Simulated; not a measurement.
# C2H2FN: a spread of methods and bases

How do the results and run time of C2H2FN respond when the settings are drawn wide?

Program: an electronic-structure code, Gaussian basis. Level of theory: the settings change from run to run. These are calculated values, not measurements.

## 1. The relaxed structure

An earlier PBE0-D4 in a triple-zeta def2 set relaxation fixed the geometry.

SMILES `FC1=CN1`, 6 atoms, charge 0, spin multiplicity 1.

Atoms are counted from 1 here; the program's logs count them from 0.

Bond lengths: F1–C2 1.294 Å, C2–C3 1.267 Å, C2–N4 1.409 Å, C3–N4 1.614 Å, C3–H5 1.070 Å, N4–H6 1.024 Å. Angles: F1–C2–C3 151.2°, F1–C2–N4 134.6°, C3–C2–N4 74.0°, C2–C3–N4 57.0°, C2–C3–H5 161.6°, N4–C3–H5 135.8°, C2–N4–C3 49.0°, C2–N4–H6 109.2°, C3–N4–H6 107.7°.

Coordinates:

```
F    -0.1998   -1.6420    1.0232
C    -0.0524   -0.5929    0.2794
C     0.5501    0.0446   -0.6351
N    -0.8047    0.5779    0.0619
H     1.0893    0.2660   -1.5322
H    -0.5405    1.2823    0.7567
```

## 2. B2GP-PLYP/ANO-RCC-VTZP

This run has atoms shaken by 0.03 Å, high accuracy.

in.yaml

```yaml
crystal:
  periodic: [false, false, false]
  atoms:
    - {symbol: F, position_ang: [-0.215299, -1.658057, 0.984326]}
    - {symbol: C, position_ang: [-0.055016, -0.605622, 0.297392]}
    - {symbol: C, position_ang: [0.548910, 0.063163, -0.643371]}
    - {symbol: N, position_ang: [-0.762246, 0.538574, 0.137922]}
    - {symbol: H, position_ang: [1.124289, 0.237585, -1.544496]}
    - {symbol: H, position_ang: [-0.576413, 1.312155, 0.778214]}
basis:
  gaussian: {orbitals: ANO-RCC-VTZP}
hamiltonian: {xc: {name: B2GP-PLYP}}
accuracy: high
output: {forces: true}
```

On the command line:

```
$ dft run in.yaml --threads 2 --pin off --events-out ev --progress --plain --max-ram 4352MiB
```

Log:

```text
Functional definition: B2GP-PLYP
  name "B2GP-PLYP"
  cite "Karton, Tarnopolsky, Lamère, Schatz & Martin, J. Phys. Chem. A 112, 12868 (2008) doi:10.1021/jp801805p"
  cite "Becke, Phys. Rev. A 38, 3098 (1988) doi:10.1103/PhysRevA.38.3098"
  cite "Lee, Yang & Parr, Phys. Rev. B 37, 785 (1988) doi:10.1103/PhysRevB.37.785"
  parameter a = 0.65
  parameter c = 0.36
  exchange = (1 - a)*b88_x + a*exact_x
  correlation = (1 - c)*lyp_c + c*(mp2_os + mp2_ss)
2762 factors; integrals over basis functions are off by at most 3.1e-9 eV
mean field evaluation 1: about -6298.7535 eV, gradient 3.8e1 eV
mean field evaluation 2: about -6298.7546 eV, gradient 3.8e1 eV
mean field evaluation 4: about -6301.5317 eV, gradient 3.9e0 eV
mean field evaluation 8: about -6301.5661 eV, gradient 3.6e-1 eV
mean field evaluation 16: about -6301.5665 eV, gradient 1.4e-4 eV
mean field -6301.56654368 eV, -231.5782991252 hartree, gradient 9.3e-8 eV, S^2 0.000000; 0 other end points of the search recorded, 0 dependent functions left out
4 core orbitals not correlated: weight in the atoms' cores, before any rotation towards them, 1.000 or more for the frozen orbitals, at most 0.000 for the correlated occupied ones
reference -6301.56656347 eV, -231.5782998521 hartree; 11, 11 occupied and 133, 133 virtual orbitals, 2762 factors
second order -24.15755482 eV of doubles, -0.00000000 eV of singles
the calculation of the forces begins
Total energy: -6310.26328320 eV, -231.8978984075 hartree
Relativity: scalar
Atom 0 at    -0.215299    -1.658057     0.984326 Å, force    -0.233967    -1.308504     0.936656 eV/Å
Atom 1 at    -0.055016    -0.605622     0.297392 Å, force     2.360004     1.188607    -2.117173 eV/Å
Atom 2 at     0.548910     0.063163    -0.643371 Å, force     0.196472    -1.464407     1.073290 eV/Å
Atom 3 at    -0.762246     0.538574     0.137922 Å, force    -2.081253     1.993576    -0.536535 eV/Å
Atom 4 at     1.124289     0.237585    -1.544496 Å, force    -0.611431     0.036343     0.440209 eV/Å
Atom 5 at    -0.576413     1.312155     0.778214 Å, force     0.370176    -0.445615     0.203553 eV/Å
Dipole moment:     0.289488     0.105605     0.001880 e Å
```

Wall time 2 min (2 threads of Arm Neoverse V2, shared host); peak memory 0.82 GiB.

Largest force 3.386 eV/Å, dipole 1.48 D.

## 3. B2GP-PLYP/cc-pVDZ

Set apart from the defaults: charge -1, multiplicity 2, atoms shaken by 0.15 Å, a point charge of -1.00 e beside it, relativity set to none.

in.yaml

```yaml
crystal:
  periodic: [false, false, false]
  atoms:
    - {symbol: F, position_ang: [-0.084669, -1.746570, 0.945187]}
    - {symbol: C, position_ang: [0.023405, -0.640491, 0.283183]}
    - {symbol: C, position_ang: [0.458766, -0.102947, -0.816416]}
    - {symbol: N, position_ang: [-0.733452, 0.897714, 0.027443]}
    - {symbol: H, position_ang: [1.028093, 0.336386, -1.479340]}
    - {symbol: H, position_ang: [-0.609005, 1.274776, 0.560137]}
basis:
  gaussian: {orbitals: cc-pVDZ, point_charges: [{charge: -1.00, position_ang: [5.927, -0.885, 0.099]}]}
total_charge: -1
magnetization: {spin_polarized: true, initial_magnetization: 1}
hamiltonian: {xc: {name: B2GP-PLYP}, pseudopotentials: {relativity: none}}
output: {forces: true}
```

Launched as before.

Log:

```text
Functional definition: B2GP-PLYP
  name "B2GP-PLYP"
  cite "Karton, Tarnopolsky, Lamère, Schatz & Martin, J. Phys. Chem. A 112, 12868 (2008) doi:10.1021/jp801805p"
  cite "Becke, Phys. Rev. A 38, 3098 (1988) doi:10.1103/PhysRevA.38.3098"
  cite "Lee, Yang & Parr, Phys. Rev. B 37, 785 (1988) doi:10.1103/PhysRevB.37.785"
  parameter a = 0.65
  parameter c = 0.36
  exchange = (1 - a)*b88_x + a*exact_x
  correlation = (1 - c)*lyp_c + c*(mp2_os + mp2_ss)
613 factors; integrals over basis functions are off by at most 9.5e-4 eV
mean field evaluation 1: about -6270.1716 eV, gradient 4.6e1 eV
mean field evaluation 2: about -6270.3404 eV, gradient 4.6e1 eV
mean field evaluation 4: about -6280.4533 eV, gradient 5.8e0 eV
mean field evaluation 8: about -6280.7800 eV, gradient 8.1e-1 eV
mean field evaluation 16: about -6281.2518 eV, gradient 1.8e0 eV
mean field evaluation 32: about -6280.8374 eV, gradient 7.3e0 eV
mean field -6281.87841287 eV, -230.8547736628 hartree, gradient 2.7e-6 eV, S^2 0.765980; 6 other end points of the search recorded, 0 dependent functions left out
4 core orbitals not correlated: weight in the atoms' cores, before any rotation towards them, 1.000 or more for the frozen orbitals, at most 0.000 for the correlated occupied ones
reference -6281.87848983 eV, -230.8547764912 hartree; 12, 11 occupied and 50, 51 virtual orbitals, 613 factors
second order -19.15012974 eV of doubles, -0.00000000 eV of singles
the calculation of the forces begins
Total energy: -6288.77253654 eV, -231.1081280347 hartree
Atom 0 at    -0.084669    -1.746570     0.945187 Å, force    -1.849093    -5.270262     0.444497 eV/Å
Atom 1 at     0.023405    -0.640491     0.283183 Å, force     1.669077     7.402709     4.102685 eV/Å
Atom 2 at     0.458766    -0.102947    -0.816416 Å, force    -4.430031     0.025221     0.571805 eV/Å
Atom 3 at    -0.733452     0.897714     0.027443 Å, force   -12.661954   -35.613738   -47.970739 eV/Å
Atom 4 at     1.028093     0.336386    -1.479340 Å, force     3.523593     1.893599    -3.104666 eV/Å
Atom 5 at    -0.609005     1.274776     0.560137 Å, force    13.401568    31.603016    45.956836 eV/Å
Dipole moment:     0.355234    -0.371227     0.223038 e Å
```

Run time: 5.5 s. Hardware: 2 threads of Arm Neoverse V2, shared host.

Largest force 61.073 eV/Å, ⟨S²⟩ 0.766.

## 4. CAM-B3LYP/def2-mTZVPP

in.yaml

```yaml
crystal:
  periodic: [false, false, false]
  atoms:
    - {symbol: F, position_ang: [-0.199784, -1.641975, 1.023209]}
    - {symbol: C, position_ang: [-0.052386, -0.592945, 0.279412]}
    - {symbol: C, position_ang: [0.550082, 0.044624, -0.635081]}
    - {symbol: N, position_ang: [-0.804661, 0.577914, 0.061877]}
    - {symbol: H, position_ang: [1.089289, 0.266007, -1.532175]}
    - {symbol: H, position_ang: [-0.540539, 1.282273, 0.756658]}
basis:
  gaussian: {orbitals: def2-mTZVPP}
hamiltonian: {xc: {name: CAM-B3LYP}}
output: {forces: true}
```

Launched as before.

Log:

```text
Functional definition: CAM-B3LYP
  name "CAM-B3LYP"
  cite "Yanai, Tew & Handy, Chem. Phys. Lett. 393, 51 (2004) doi:10.1016/j.cplett.2004.06.011"
  cite "Iikura, Tsuneda, Yanai & Hirao, J. Chem. Phys. 115, 3540 (2001) doi:10.1063/1.1383587"
  cite "Becke, Phys. Rev. A 38, 3098 (1988) doi:10.1103/PhysRevA.38.3098"
  cite "Lee, Yang & Parr, Phys. Rev. B 37, 785 (1988) doi:10.1103/PhysRevB.37.785"
  cite "Vosko, Wilk & Nusair, Can. J. Phys. 58, 1200 (1980) doi:10.1139/p80-159"
  parameter alpha = 0.19
  parameter beta = 0.46
  parameter omega = 0.33/bohr
  parameter ac = 0.81
  # Exact exchange under (alpha + beta erf(omega r))/r, Becke's under what is left of 1/r.
  exchange = (1 - alpha - beta)*b88_x + beta*b88_x_sr(omega) + alpha*exact_x + beta*exact_x_lr(omega)
  correlation = (1 - ac)*vwn5_c + ac*lyp_c
790 factors; their error is unknown
221 factors; integrals over basis functions are off by at most 1.4e-5 eV
mean field evaluation 1: about -6305.3029 eV, gradient 4.4e1 eV
mean field evaluation 2: about -6305.1702 eV, gradient 4.5e1 eV
mean field evaluation 4: about -6309.0282 eV, gradient 2.0e0 eV
mean field evaluation 8: about -6309.0356 eV, gradient 5.7e-2 eV
mean field evaluation 16: about -6309.0426 eV, gradient 6.8e-5 eV
mean field -6309.04256164 eV, -231.8530377176 hartree, gradient 2.3e-5 eV, S^2 0.000000; 0 other end points of the search recorded, 0 dependent functions left out
the calculation of the forces begins
reference -6309.04264860 eV, -231.8530409133 hartree; 15, 15 occupied and 81, 81 virtual orbitals, 790 factors
Total energy: -6309.04264860 eV, -231.8530409133 hartree
Atom 0 at    -0.199784    -1.641975     1.023209 Å, force    -0.047038    -0.263286     0.169515 eV/Å
Atom 1 at    -0.052386    -0.592945     0.279412 Å, force     0.271919     0.434756    -0.468488 eV/Å
Atom 2 at     0.550082     0.044624    -0.635081 Å, force    -0.074085    -0.247498     0.159311 eV/Å
Atom 3 at    -0.804661     0.577914     0.061877 Å, force    -0.055482     0.131322     0.148117 eV/Å
Atom 4 at     1.089289     0.266007    -1.532175 Å, force    -0.024497    -0.021225     0.056273 eV/Å
Atom 5 at    -0.540539     1.282273     0.756658 Å, force    -0.070818    -0.034069    -0.064728 eV/Å
Dipole moment:     0.343031     0.100391    -0.019108 e Å
```

Run time: 1.1 s. Hardware: 2 threads of Arm Neoverse V2, shared host.

Largest force 0.695 eV/Å, dipole 1.72 D.

## 5. wB97M-V/cc-pVTZ

Set apart from the defaults: high accuracy.

Edit in.yaml of step 4 so:

```diff
@@ -10,4 +10,4 @@
 basis:
-  gaussian: {orbitals: def2-mTZVPP}
-hamiltonian: {xc: {name: CAM-B3LYP}}
-output: {forces: true}
+  gaussian: {orbitals: cc-pVTZ}
+hamiltonian: {xc: {name: wB97M-V}}
+accuracy: high
```

Launched as before.

Log:

```text
Functional definition: wB97M-V
  name "wB97M-V"
  cite "Mardirossian & Head-Gordon, J. Chem. Phys. 144, 214110 (2016) doi:10.1063/1.4952647"
  cite "Becke, J. Chem. Phys. 107, 8554 (1997) doi:10.1063/1.475007"
  cite "Vydrov & Van Voorhis, J. Chem. Phys. 133, 244103 (2010) doi:10.1063/1.3521275"
  # Of w^i u^j: cxij and so on, Table III.
  parameter omega = 0.3/bohr
  parameter cx = 0.15
  parameter cx01 = 1.007
  parameter cx10 = 0.259
  parameter css00 = 0.443
  parameter css04 = -1.437
  parameter css10 = -4.535
  parameter css20 = -3.390
  parameter css43 = 4.278
  parameter cos00 = 1.000
  parameter cos10 = 1.358
  parameter cos20 = 2.924
  parameter cos21 = -8.812
  parameter cos60 = -1.390
  parameter cos61 = 9.142
  parameter b = 6.0
  parameter c = 0.01
  gx(w, u) = 1 - cx + cx01*u + cx10*w
  gss(w, u) = css00 + css04*u^4 + css10*w + css20*w^2 + css43*w^4*u^3
  gos(w, u) = cos00 + cos10*w + (cos20 + cos21*u)*w^2 + (cos60 + cos61*u)*w^6
  exchange = spin_sum(e_x_unif_sr(omega)*gx(b97_w, b97_u_x)) + cx*exact_x_sr(omega) + exact_x_lr(omega)
  correlation = spin_sum(e_c_pw_mod_same_spin*gss(b97_w, b97_u_same))
      + integral(e_c_pw_mod_opposite_spin*gos(b97_w_opposite, b97_u_opposite)) + vv10(b, c)
2547 factors; integrals over basis functions are off by at most 3.1e-9 eV
296 factors; integrals over basis functions are off by at most 2.3e-9 eV
mean field evaluation 1: about -6306.5085 eV, gradient 4.0e1 eV
mean field evaluation 2: about -6307.3014 eV, gradient 3.5e1 eV
mean field evaluation 4: about -6309.5463 eV, gradient 1.6e0 eV
mean field evaluation 8: about -6309.5532 eV, gradient 1.7e-1 eV
mean field evaluation 16: about -6309.5533 eV, gradient 1.4e-4 eV
mean field -6309.55331636 eV, -231.8718076075 hartree, gradient 6.5e-8 eV, S^2 0.000000; 0 other end points of the search recorded, 0 dependent functions left out
reference -6309.55331980 eV, -231.8718077337 hartree; 15, 15 occupied and 133, 133 virtual orbitals, 2547 factors
Total energy: -6309.55331980 eV, -231.8718077337 hartree
```

Run time: 21 s. Hardware: 2 threads of Arm Neoverse V2, shared host; peak memory 0.73 GiB.

## 6. RPBE/cc-pVTZ-DK

This run has D3(BJ) with three-body dispersion.

Edit in.yaml of step 5 so:

```diff
@@ -10,4 +10,4 @@
 basis:
-  gaussian: {orbitals: cc-pVTZ}
-hamiltonian: {xc: {name: wB97M-V}}
-accuracy: high
+  gaussian: {orbitals: cc-pVTZ-DK}
+hamiltonian: {xc: {name: RPBE}, dispersion: d3bjatm}
+output: {forces: true}
```

The command is unchanged.

Log:

```text
Functional definition: RPBE
  name "RPBE"
  cite "Hammer, Hansen & Nørskov, Phys. Rev. B 59, 7413 (1999) doi:10.1103/PhysRevB.59.7413"
  cite "Perdew, Burke & Ernzerhof, Phys. Rev. Lett. 77, 3865 (1996) doi:10.1103/PhysRevLett.77.3865"
  parameter kappa = 0.804
  parameter beta = 0.06672455060314922
  exchange = rpbe_x(kappa = kappa, mu = beta*pi^2/3)
  correlation = pbe_c(beta = beta)
774 factors; their error is unknown
mean field evaluation 1: about -6308.6733 eV, gradient 5.7e1 eV
mean field evaluation 2: about -6294.1780 eV, gradient 9.6e1 eV
mean field evaluation 4: about -6315.4923 eV, gradient 8.4e0 eV
mean field evaluation 8: about -6315.6392 eV, gradient 2.4e-1 eV
mean field evaluation 16: about -6315.6132 eV, gradient 3.8e-4 eV
mean field -6315.61324592 eV, -232.0945059112 hartree, gradient 2.0e-5 eV, S^2 0.000000; 0 other end points of the search recorded, 0 dependent functions left out
the calculation of the forces begins
reference -6315.61327029 eV, -232.0945068067 hartree; 15, 15 occupied and 133, 133 virtual orbitals, 774 factors
Total energy: -6316.08740546 eV, -232.1119309529 hartree
Relativity: scalar
Atom 0 at    -0.199784    -1.641975     1.023209 Å, force    -0.112165    -0.922954     0.653729 eV/Å
Atom 1 at    -0.052386    -0.592945     0.279412 Å, force    -0.074522    -0.164825     0.237855 eV/Å
Atom 2 at     0.550082     0.044624    -0.635081 Å, force     0.989681     0.320258    -0.819915 eV/Å
Atom 3 at    -0.804661     0.577914     0.061877 Å, force    -1.036544     0.451220    -0.187368 eV/Å
Atom 4 at     1.089289     0.266007    -1.532175 Å, force     0.072793     0.039173    -0.191610 eV/Å
Atom 5 at    -0.540539     1.282273     0.756658 Å, force     0.160757     0.277127     0.307309 eV/Å
Dipole moment:     0.297668     0.065479     0.013409 e Å
```

It took 1.2 s on 2 threads of Arm Neoverse V2, shared host.

Largest force 1.324 eV/Å, dipole 1.47 D.

(Continued in part 2 of 2.)
